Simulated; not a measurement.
# SiNCl (triplet): one geometry, many settings

Aim: run SiNCl (triplet) at one geometry under a spread of methods and options, and see what each costs and gives.

The runs use an electronic-structure code, Gaussian basis; the settings change from run to run.

16 further runs of the same task are left out: 6 that didn't finish, 10 set aside as unsound or not needed.

## Step 1: The system

The geometry is a PBE0/def2-TZVP stationary point (not a proven minimum) of the parent state, kept for this charge and spin.

3 atoms, charge 0, spin multiplicity 3.

Atoms are counted from 1 here; the program's logs count them from 0.

Bond lengths: Cl1–Si2 2.010 Å, Si2–N3 1.558 Å. Angles: Cl1–Si2–N3 180.0°.

Geometry (Å):

```
Cl    0.00000    0.00000    1.85900
Si    0.00000    0.00000   -0.15050
N     0.00000    0.00000   -1.70850
```

## Step 2: MRCISD+Q(relaxed)(2,4)/6-31G

Contents of in.yaml:

```yaml
crystal:
  periodic: [false, false, false]
  atoms:
    - {symbol: Cl, position_ang: [0.000000, 0.000000, 1.859000]}
    - {symbol: Si, position_ang: [0.000000, 0.000000, -0.150500]}
    - {symbol: N, position_ang: [0.000000, 0.000000, -1.708500]}
basis:
  gaussian: {orbitals: 6-31G}
magnetization: {spin_polarized: false, initial_magnetization: 2}
correlation: {method: fic_mrcisd_q_relaxed, electrons: valence, active_space: {window: {electrons: 2, orbitals: 4}, states: [{multiplicity: 3, weights: [0.5, 0.5, 1, 1]}]}}
scf: {lower_state_search: light}
```

On the command line:

```
$ dft run in.yaml --threads 1 --pin off --events-out ev --progress --plain --max-ram 2393MiB
```

The log of the run, cut to the lines that bear on the results:

```text
Functional definition: HF
  name "HF"
  cite "Fock, Z. Phys. 61, 126 (1930) doi:10.1007/BF01340294"
  parent pbe
[...]
708 factors; integrals over basis functions are off by at most 5.3e-8 eV
[...]
mean field -21839.31252913 eV, -802.5799322277 hartree, gradient 2.7e-6 eV, S^2 2.000000; 13 other end points of the search recorded, 0 dependent functions left out
reference -21839.31252913 eV, -802.5799322277 hartree; 20, 18 occupied and 15, 17 virtual orbitals, 708 factors
state -21839.08666697 eV, -802.5716319464 hartree
state -21837.93519566 eV, -802.5293161562 hartree
state -21837.34025513 eV, -802.5074524951 hartree
state -21833.81490511 eV, -802.3778982716 hartree
contracted CI cycle   1: correlation 0.00000000 eV, 0.0000000000 hartree, residual 1.77e1 eV
contracted CI cycle   2: correlation -4.88050053 eV, -0.1793550862 hartree, residual 3.99e0 eV
contracted CI cycle   3: correlation -5.25972404 eV, -0.1932912932 hartree, residual 1.24e0 eV
contracted CI cycle   4: correlation -5.29856989 eV, -0.1947188518 hartree, residual 4.64e-1 eV
contracted CI cycle   5: correlation -5.30449692 eV, -0.1949366665 hartree, residual 1.86e-1 eV
contracted CI cycle   6: correlation -5.30543431 eV, -0.1949711146 hartree, residual 6.18e-2 eV
contracted CI cycle   7: correlation -5.30553001 eV, -0.1949746317 hartree, residual 2.70e-2 eV
contracted CI cycle   8: correlation -5.30554717 eV, -0.1949752623 hartree, residual 1.05e-2 eV
[...]
contracted CI cycle  46: correlation -4.69116684 eV, -0.1723972017 hartree, residual 8.57e-4 eV
contracted CI cycle  47: correlation -4.69116690 eV, -0.1723972036 hartree, residual 1.16e-3 eV
contracted CI cycle  48: correlation -4.69116064 eV, -0.1723969736 hartree, residual 1.02e-1 eV
contracted CI cycle  49: correlation -4.69116678 eV, -0.1723971995 hartree, residual 1.07e-3 eV
contracted CI cycle  50: correlation -4.69116682 eV, -0.1723972007 hartree, residual 5.55e-4 eV
contracted CI cycle  51: correlation -4.69116683 eV, -0.1723972012 hartree, residual 4.18e-4 eV
contracted CI cycle  52: correlation -4.69116684 eV, -0.1723972015 hartree, residual 3.42e-4 eV
contracted CI cycle  53: correlation -4.69116684 eV, -0.1723972017 hartree, residual 4.34e-4 eV
contracted CI cycle  54: correlation -4.69116666 eV, -0.1723971951 hartree, residual 8.12e-3 eV
contracted CI cycle  55: correlation -4.69116683 eV, -0.1723972012 hartree, residual 3.74e-4 eV
contracted CI cycle  56: correlation -4.69116683 eV, -0.1723972013 hartree, residual 1.64e-4 eV
contracted CI cycle  57: correlation -4.69116683 eV, -0.1723972013 hartree, residual 1.05e-4 eV
contracted CI cycle  58: correlation -4.69116683 eV, -0.1723972014 hartree, residual 1.08e-4 eV
contracted CI cycle  59: correlation -4.69116684 eV, -0.1723972014 hartree, residual 2.97e-4 eV
contracted CI cycle  60: correlation -4.69116683 eV, -0.1723972013 hartree, residual 2.03e-4 eV
contracted CI cycle  61: correlation -4.69116683 eV, -0.1723972013 hartree, residual 7.89e-5 eV
state -21833.81490511 eV, -802.3778982716 hartree; corrected -21839.17583208 eV, -802.5749087040 hartree
Total energy: -21842.23686948 eV, -802.6873997533 hartree
```

It took 17 s on 1 thread of Intel Xeon at 2.50GHz, shared host.


## Step 3: BCCD/cc-pVDZ

Contents of in.yaml:

```yaml
crystal:
  periodic: [false, false, false]
  atoms:
    - {symbol: Cl, position_ang: [0.000000, 0.000000, 1.859000]}
    - {symbol: Si, position_ang: [0.000000, 0.000000, -0.150500]}
    - {symbol: N, position_ang: [0.000000, 0.000000, -1.708500]}
basis:
  gaussian: {orbitals: cc-pVDZ, fitting: {mean_field: def2-universal-jkfit}}
magnetization: {spin_polarized: false, initial_magnetization: 2}
hamiltonian: {xc: {name: B3LYP}}
correlation: {method: bccd, electrons: outside_noble_gas}
scf: {lower_state_search: light}
```

Same command.

The log of the run, cut to the lines that bear on the results:

```text
Functional definition: B3LYP
  name "B3LYP"
  cite "Stephens, Devlin, Chabalowski & Frisch, J. Phys. Chem. 98, 11623 (1994) doi:10.1021/j100096a001"
  cite "Becke, Phys. Rev. A 38, 3098 (1988) doi:10.1103/PhysRevA.38.3098"
  cite "Lee, Yang & Parr, Phys. Rev. B 37, 785 (1988) doi:10.1103/PhysRevB.37.785"
  cite "Vosko, Wilk & Nusair, Can. J. Phys. 58, 1200 (1980) doi:10.1139/p80-159"
[...]
333 factors; integrals over basis functions are off by at most 1.8e-2 eV
[...]
mean field -21886.52038976 eV, -804.3147891073 hartree, gradient 5.8e-6 eV, S^2 2.000000; 4 other end points of the search recorded, 0 dependent functions left out
[...]
11 core orbitals not correlated: weight in the atoms' cores, before any rotation towards them, 1.000 or more for the frozen orbitals, at most 0.000 for the correlated occupied ones
reference -21842.83631066 eV, -802.7094288104 hartree; 9, 7 occupied and 30, 32 virtual orbitals, 333 factors
second order -10.17311327 eV of doubles, -0.41518370 eV of singles
cycle   1  -10.31680728 eV  change    2.6e-1 eV  update   1.3e-1
[...]
cycle  13  -10.76290658 eV  change    3.6e-6 eV  update   1.1e-5
Total energy: -21853.59921723 eV, -803.1049583317 hartree
```

Run time: 24 s. Hardware: 1 thread of Intel Xeon at 2.50GHz, shared host.

From the report: correlation -10.7629 eV; largest double amplitude 0.09.

## Step 4: CCSD on ROHF/6-31++G**

Contents of in.yaml:

```yaml
crystal:
  periodic: [false, false, false]
  atoms:
    - {symbol: Cl, position_ang: [0.000000, 0.000000, 1.859000]}
    - {symbol: Si, position_ang: [0.000000, 0.000000, -0.150500]}
    - {symbol: N, position_ang: [0.000000, 0.000000, -1.708500]}
basis:
  gaussian: {orbitals: "6-31++G**"}
magnetization: {spin_polarized: false, initial_magnetization: 2}
correlation: {method: ccsd, electrons: valence}
output: {forces: true}
```

The command is unchanged.

The log of the run, cut to the lines that bear on the results:

```text
Functional definition: HF
  name "HF"
  cite "Fock, Z. Phys. 61, 126 (1930) doi:10.1007/BF01340294"
  parent pbe
[...]
557 factors; integrals over basis functions are off by at most 1.1e-3 eV
[...]
mean field -21842.49036565 eV, -802.6967155660 hartree, gradient 2.8e-6 eV, S^2 2.000000; 12 other end points of the search recorded, 0 dependent functions left out
[...]
determinant -21842.49036565 eV, -802.6967155660 hartree, with singles and doubles -21852.78233763 eV, -803.0749385600 hartree
determinant -21841.08667580 eV, -802.6451309153 hartree, with singles and doubles -21851.58120797 eV, -803.0307978592 hartree
determinant -21840.93265109 eV, -802.6394706116 hartree, with singles and doubles -21851.17111302 eV, -803.0157271477 hartree
determinant -21840.33661642 eV, -802.6175667417 hartree, with singles and doubles -21850.52012002 eV, -802.9918035962 hartree
[...]
determinant -21838.99801785 eV, -802.5683741516 hartree, with singles and doubles -21849.33737445 eV, -802.9483384984 hartree
11 core orbitals not correlated: weight in the atoms' cores, before any rotation towards them, 1.000 or more for the frozen orbitals, at most 0.000 for the correlated occupied ones
reference -21842.49036565 eV, -802.6967155660 hartree; 9, 7 occupied and 45, 47 virtual orbitals, 557 factors
second order -9.50535512 eV of doubles, -0.09438364 eV of singles
cycle   1  -10.28779016 eV  change   -1.3e-1 eV  update   2.1e-2
[...]
cycle  16  -10.30557571 eV  change    3.2e-8 eV  update   1.2e-7
[...]
Total energy: -21852.79594137 eV, -803.0754384881 hartree
Atom 0 at     0.000000     0.000000     1.859000 Å, force     0.000000    -0.000000     2.181514 eV/Å
Atom 1 at     0.000000     0.000000    -0.150500 Å, force    -0.000000    -0.000000     3.193548 eV/Å
Atom 2 at     0.000000     0.000000    -1.708500 Å, force     0.000000     0.000000    -5.375061 eV/Å
Dipole moment:     0.000000     0.000000     0.378911 e Å
```

Wall time 66 s (1 thread of Intel Xeon at 2.50GHz, shared host).

From the report: correlation -10.3056 eV; T1 0.025; largest double amplitude 0.06.

## Step 5: HF/cc-pVDZ

Contents of in.yaml:

```yaml
crystal:
  periodic: [false, false, false]
  atoms:
    - {symbol: Cl, position_ang: [0.000000, 0.000000, 1.859000]}
    - {symbol: Si, position_ang: [0.000000, 0.000000, -0.150500]}
    - {symbol: N, position_ang: [0.000000, 0.000000, -1.708500]}
basis:
  gaussian: {orbitals: cc-pVDZ, fitting: {mean_field: def2-universal-jkfit}}
magnetization: {spin_polarized: true, initial_magnetization: 2}
hamiltonian: {xc: hf}
output: {forces: true, orbitals: {seedname: orbitals}}
```

Same command.

The log of the run, cut to the lines that bear on the results:

```text
Functional definition: HF
  name "HF"
  cite "Fock, Z. Phys. 61, 126 (1930) doi:10.1007/BF01340294"
  parent pbe
[...]
333 factors; integrals over basis functions are off by at most 1.8e-2 eV
[...]
mean field -21843.52143632 eV, -802.7346067141 hartree, gradient 1.4e-5 eV, S^2 2.049999; 7 other end points of the search recorded, 0 dependent functions left out
[...]
reference -21843.52143632 eV, -802.7346067141 hartree; 20, 18 occupied and 30, 32 virtual orbitals, 333 factors
Total energy: -21843.52143632 eV, -802.7346067141 hartree
Atom 0 at     0.000000     0.000000     1.859000 Å, force     0.000000     0.000000     3.186022 eV/Å
Atom 1 at     0.000000     0.000000    -0.150500 Å, force    -0.000000     0.000000     1.108502 eV/Å
Atom 2 at     0.000000     0.000000    -1.708500 Å, force     0.000000    -0.000000    -4.294524 eV/Å
Dipole moment:     0.000000    -0.000000     0.419769 e Å
```

Wall time 10 s (1 thread of Intel Xeon at 2.50GHz, shared host).

From the report: ⟨S²⟩ of the determinant 2.050 (pure triplet: 2.00).

## Step 6: CASSCF(6,4)/cc-pVDZ

Contents of in.yaml:

```yaml
crystal:
  periodic: [false, false, false]
  atoms:
    - {symbol: Cl, position_ang: [0.000000, 0.000000, 1.859000]}
    - {symbol: Si, position_ang: [0.000000, 0.000000, -0.150500]}
    - {symbol: N, position_ang: [0.000000, 0.000000, -1.708500]}
basis:
  gaussian: {orbitals: cc-pVDZ}
magnetization: {spin_polarized: false, initial_magnetization: 2}
correlation: {active_space: {window: {electrons: 6, orbitals: 4}}}
```

Launched as before.

The log of the run:

```text
Functional definition: HF
  name "HF"
  cite "Fock, Z. Phys. 61, 126 (1930) doi:10.1007/BF01340294"
  parent pbe
  exchange = exact_x
  correlation = 0
515 factors; integrals over basis functions are off by at most 7.1e-4 eV
mean field evaluation 1: about -21841.4034 eV, gradient 2.3e1 eV
mean field evaluation 2: about -21841.4091 eV, gradient 2.3e1 eV
mean field evaluation 4: about -21843.2760 eV, gradient 3.4e0 eV
mean field evaluation 8: about -21843.3501 eV, gradient 2.1e-1 eV
mean field evaluation 16: about -21843.3514 eV, gradient 2.3e-2 eV
mean field evaluation 32: about -21843.3248 eV, gradient 1.0e0 eV
mean field -21843.35137094 eV, -802.7283569268 hartree, gradient 5.8e-6 eV, S^2 2.000000; 8 other end points of the search recorded, 0 dependent functions left out
reference -21843.35137094 eV, -802.7283569268 hartree; 20, 18 occupied and 30, 32 virtual orbitals, 515 factors
state -21843.35613851 eV, -802.7285321318 hartree
Total energy: -21843.35613851 eV, -802.7285321318 hartree
```

It took 20 s on 1 thread of Intel Xeon at 2.50GHz, shared host.

From the report: 16 determinants; active occupations 2.00, 2.00, 1.00, 1.00.

## Step 7: All runs side by side

Where basis and cores are those of an earlier UCCSDT(Q)/cc-pVDZ run (-21854.2565 eV), and the state is the same kind, the miss against it is given.

```csv
level,correlated,functions,energy (eV),from UCCSDT(Q) (meV),time
"MRCISD+Q(relaxed)(2,4)/6-31G (mean of several states)",valence,35,-21842.2369,,17 s
BCCD/cc-pVDZ (on B3LYP orbitals),outside noble gas,50,-21853.5992,657.3,24 s
CCSD on ROHF/6-31++G**,valence,65,-21852.7959,,66 s
HF/cc-pVDZ,,50,-21843.5214,10735.1,10 s
"CASSCF(6,4)/cc-pVDZ",,50,-21843.3561,10900.4,20 s
```

## Step 8: Summary of results

| quantity | value |
| --- | --- |
| runs | 5 |
| quickest | HF/cc-pVDZ, 10 s |
| slowest | CCSD on ROHF/6-31++G**, 66 s |

**Reading.** Total energies in different bases, with other cores or another treatment of relativity can't be set against each other. CCSD on ROHF/6-31++G** took 7 times as long as HF/cc-pVDZ; the jobs differ in more than the method. Hartree-Fock, CASSCF and CASCI lack dynamic correlation by design. Cores frozen from Kohn-Sham orbitals shift the total energy.
